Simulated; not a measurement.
# The cluster HgSe2− (doublet): one molecule under many settings

Aim: run the cluster HgSe2− (doublet) under a spread of inputs, and see what each costs and gives.

Method: the settings change from run to run; program: unnamed code, Gaussian basis.

1 further run of the same task is left out (set aside as unsound or not needed). Runs told in other sessions of the task aren't counted.

## Step 1: The relaxed structure

The geometry comes from an earlier relaxation with r2SCAN-D4 in a triple-zeta def2 set; it is a stationary point. Hg takes a core potential in def2 sets; no spin-orbit term is included.

3 atoms, charge -1, spin multiplicity 2.

Atoms are counted from 1 here; the program's logs count them from 0.

Bond lengths: Se2–Se3 2.277 Å.

## Step 2: HF/def2-mTZVP

Input file in.yaml:

```yaml
crystal:
  periodic: [false, false, false]
  atoms:
    - {symbol: Hg, position_ang: [-1.025838, 1.802882, 0.115546]}
    - {symbol: Se, position_ang: [1.502555, -0.338327, -0.055300]}
    - {symbol: Se, position_ang: [-0.476717, -1.464555, -0.060256]}
basis:
  gaussian: {orbitals: def2-mTZVP}
total_charge: -1
magnetization: {spin_polarized: true, initial_magnetization: 1}
hamiltonian: {xc: {name: HF}}
scf: {omitted_lower_state_checks: [starts]}
output: {forces: true}
```

On the command line:

```sh
$ dft run in.yaml --threads 4 --pin off --events-out ev --progress --plain --max-ram 3916MiB
```

The log of the run:

```text
Functional definition: HF
  name "HF"
  cite "Fock, Z. Phys. 61, 126 (1930) doi:10.1007/BF01340294"
  parent pbe
  exchange = exact_x
  correlation = 0
these checks for a lower state are left out or cut short: starts
1057 factors; integrals over basis functions are off by at most 7.3e-4 eV
mean field evaluation 1: about -134757.8805 eV, gradient 1.1e1 eV
mean field evaluation 2: about -134757.9703 eV, gradient 1.1e1 eV
mean field evaluation 4: about -134758.8163 eV, gradient 1.2e0 eV
mean field evaluation 8: about -134758.8358 eV, gradient 4.4e-4 eV
mean field evaluation 16: about -134758.8358 eV, gradient 4.3e-6 eV
mean field -134758.83579032 eV, -4952.2958724745 hartree, gradient 4.4e-6 eV, S^2 0.770127; 0 other end points of the search recorded, 0 dependent functions left out
the calculation of the forces begins
reference -134758.83579032 eV, -4952.2958724745 hartree; 45, 44 occupied and 63, 64 virtual orbitals, 1057 factors
Total energy: -134758.83579032 eV, -4952.2958724745 hartree
Atom 0 at    -1.025838     1.802882     0.115546 Å, force    -0.215644     0.378848     0.024283 eV/Å
Atom 1 at     1.502555    -0.338327    -0.055300 Å, force     0.042293    -0.226820    -0.012311 eV/Å
Atom 2 at    -0.476717    -1.464555    -0.060256 Å, force     0.173351    -0.152028    -0.011972 eV/Å
Dipole moment:    -0.395580     0.695204     0.044557 e Å
Checks for a lower state left out: starts
```

Wall time 2.7 s (4 threads of Arm Neoverse V1, shared host).

Largest force 0.437 eV/Å, ⟨S²⟩ 0.770.

## Step 3: SVWN5/def2-mTZVP

Options: atoms shaken by 0.15 Å, high accuracy, the search for lower states set to off.

Input file in.yaml:

```yaml
crystal:
  periodic: [false, false, false]
  atoms:
    - {symbol: Hg, position_ang: [-0.836499, 1.815332, -0.023171]}
    - {symbol: Se, position_ang: [1.279472, -0.070628, -0.077798]}
    - {symbol: Se, position_ang: [-0.494547, -1.368089, -0.001453]}
basis:
  gaussian: {orbitals: def2-mTZVP}
total_charge: -1
magnetization: {spin_polarized: true, initial_magnetization: 1}
hamiltonian: {xc: {name: SVWN5}}
accuracy: high
scf: {lower_state_search: off}
output: {forces: true}
```

The command is unchanged.

The log of the run (excerpt; [...] marks lines left out):

```text
Functional definition: SVWN5
  name "SVWN5"
  cite "Dirac, Proc. Camb. Phil. Soc. 26, 376 (1930) doi:10.1017/S0305004100016108"
  cite "Slater, Phys. Rev. 81, 385 (1951) doi:10.1103/PhysRev.81.385"
  cite "Vosko, Wilk & Nusair, Can. J. Phys. 58, 1200 (1980) doi:10.1139/p80-159"
[...]
1959 factors; integrals over basis functions are off by at most 3.9e-9 eV
[...]
mean field -134687.87801932 eV, -4949.6882224873 hartree, gradient 2.3e-8 eV, S^2 0.751021; 0 other end points of the search recorded, 0 dependent functions left out
[...]
reference -134687.87802207 eV, -4949.6882225884 hartree; 45, 44 occupied and 63, 64 virtual orbitals, 1959 factors
Total energy: -134687.87802207 eV, -4949.6882225884 hartree
Atom 0 at    -0.836499     1.815332    -0.023171 Å, force    -0.450266     0.385543     0.011792 eV/Å
Atom 1 at     1.279472    -0.070628    -0.077798 Å, force     1.615129     0.447582    -0.061722 eV/Å
Atom 2 at    -0.494547    -1.368089    -0.001453 Å, force    -1.164863    -0.833125     0.049930 eV/Å
Dipole moment:    -0.067058     0.402726    -0.001908 e Å
Checks for a lower state left out: stability, starts, cluster_reference, orbital_swaps, neighbouring_geometries, increment
```

It took 4.1 s on 4 threads of Arm Neoverse V1, shared host.

Largest force 1.677 eV/Å, ⟨S²⟩ 0.751.

## Step 4: LC-wPBE/def2-mTZVP

Set apart from the defaults: a grid of angular degree 11.

Input file in.yaml:

```yaml
crystal:
  periodic: [false, false, false]
  atoms:
    - {symbol: Hg, position_ang: [-1.025838, 1.802882, 0.115546]}
    - {symbol: Se, position_ang: [1.502555, -0.338327, -0.055300]}
    - {symbol: Se, position_ang: [-0.476717, -1.464555, -0.060256]}
basis:
  gaussian: {orbitals: def2-mTZVP, final_grid: {core_spheres: 5, valence_spheres: 4, degree: 11}}
total_charge: -1
magnetization: {spin_polarized: true, initial_magnetization: 1}
hamiltonian: {xc: {name: LC-wPBE}}
scf: {omitted_lower_state_checks: [starts]}
```

Launched as before.

The log of the run (excerpt; [...] marks lines left out):

```text
Functional definition: LC-wPBE
  name "LC-wPBE"
  cite "Vydrov & Scuseria, J. Chem. Phys. 125, 234109 (2006) doi:10.1063/1.2409292"
  cite "Heyd & Scuseria, J. Chem. Phys. 120, 7274 (2004) doi:10.1063/1.1668634"
  cite "Ernzerhof & Perdew, J. Chem. Phys. 109, 3313 (1998) doi:10.1063/1.476928"
  cite "Perdew, Burke & Ernzerhof, Phys. Rev. Lett. 77, 3865 (1996) doi:10.1103/PhysRevLett.77.3865"
  parent pbe
[...]
1102 factors; their error is unknown
308 factors; integrals over basis functions are off by at most 3.9e-5 eV
[...]
mean field -134860.82070991 eV, -4956.0437491417 hartree, gradient 6.5e-6 eV, S^2 0.757056; 0 other end points of the search recorded, 0 dependent functions left out
reference -134860.82070991 eV, -4956.0437491418 hartree; 45, 44 occupied and 63, 64 virtual orbitals, 1102 factors
Total energy: -134860.82070991 eV, -4956.0437491418 hartree
Checks for a lower state left out: starts
```

Run time: 2.4 s. Hardware: 4 threads of Arm Neoverse V1, shared host.

⟨S²⟩ 0.757.

## Step 5: All runs side by side

```csv
level,charge,multiplicity,geometry,functions,energy (eV),time
HF/def2-mTZVP,-1,2,relaxed,108,-134758.836,2.7 s
SVWN5/def2-mTZVP,-1,2,shaken,108,-134687.878,4.1 s
LC-wPBE/def2-mTZVP,-1,2,relaxed,108,-134860.821,2.4 s
```

## Step 6: What came out

```
                                         quantity                      value
                                             runs                          3
                                         quickest  LC-wPBE/def2-mTZVP, 2.4 s
                                          slowest    SVWN5/def2-mTZVP, 4.1 s
spread of total energies, same state and geometry                   102.0 eV
```

**Reading.** The times lie within a factor of two. At the r2SCAN-D4/def2-TZVPD geometry and in the same state, the sound runs without point charges leave forces up to 0.44 eV/Å (HF/def2-mTZVP), against 1.7 eV/Å where the atoms were moved.
